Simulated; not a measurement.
# BH₃ (triplet): inputs that go wrong at scale of all distances = 1.769

2 inputs are run for BH₃ (triplet) as typed; the log has to tell whether the result can be used and what must change.

The runs use an electronic-structure code, Gaussian basis; the settings change from run to run.

8 further runs of the same task are left out: 5 that didn't finish, 3 set aside as unsound or not needed.

### Step 1. What is computed

The geometry derives from a PBE0/def2-TZVP stationary point (not a proven minimum). All distances are scaled together.

4 atoms, charge 0, spin multiplicity 3.

Atoms are counted from 1 here; the program's logs count them from 0.

No contacts short enough for the rule that draws bonds.

### Step 2. Input 1

Input file in.yaml:

```yaml
crystal:
  periodic: [false, false, false]
  atoms:
    - {symbol: B, position_ang: [-0.203235, 0.000015, 0.157532]}
    - {symbol: H, position_ang: [0.550908, 0.953646, -1.754649]}
    - {symbol: H, position_ang: [1.078192, -0.000085, 1.819632]}
    - {symbol: H, position_ang: [0.550761, -0.953727, -1.754650]}
basis:
  gaussian: {orbitals: "6-31G*"}
magnetization: {spin_polarized: false, initial_magnetization: 2}
correlation: {method: mp2, frozen_orbitals: {B: 9}}
output: {forces: true}
```

Run with:

```
> dft run in.yaml --threads 1 --pin off --events-out ev --progress --plain --max-ram 2393MiB
```

Log:

```text
Functional definition: HF
  name "HF"
  cite "Fock, Z. Phys. 61, 126 (1930) doi:10.1007/BF01340294"
  parent pbe
  exchange = exact_x
  correlation = 0
Error: "frozen_orbitals" has no count for H
```

Wall time 0.03 s (1 thread of Arm Neoverse V2, shared host).

What is wrong: The run was refused. The frozen-orbital counts are incomplete or too large. To mend it, leave frozen_orbitals out, or give each element a count that its core has.

### Step 3. Input 2

Input file in.yaml:

```yaml
crystal:
  periodic: [false, false, false]
  atoms:
    - {symbol: B, position_ang: [-0.203235, 0.000015, 0.157532]}
    - {symbol: H, position_ang: [0.550908, 0.953646, -1.754649]}
    - {symbol: H, position_ang: [1.078192, -0.000085, 1.819632]}
    - {symbol: H, position_ang: [0.550761, -0.953727, -1.754650]}
basis:
  gaussian: {orbitals: def2-mTZVP}
magnetization: {spin_polarized: false, initial_magnetization: 2}
correlation: {active_space: {window: {electrons: 4, orbitals: 4}, places: [1, 2]}}
```

The command is unchanged.

Log:

```text
Error: invalid value for `correlation.active_space`: name one of window, places and ras
```

Wall time 0.03 s (1 thread of Arm Neoverse V2, shared host).

**Diagnosis.** The run was refused. The active space is defined twice. Fix: keep one definition.

### Step 4. How the runs ended

```csv
input,level,ended,cause,time
1,MP2 on ROHF/6-31G*,refused,the frozen-orbital counts are incomplete or too large,0.03 s
2,"CASSCF(4,4)/def2-mTZVP",refused,the active space is defined twice,0.03 s
```

2 refused.
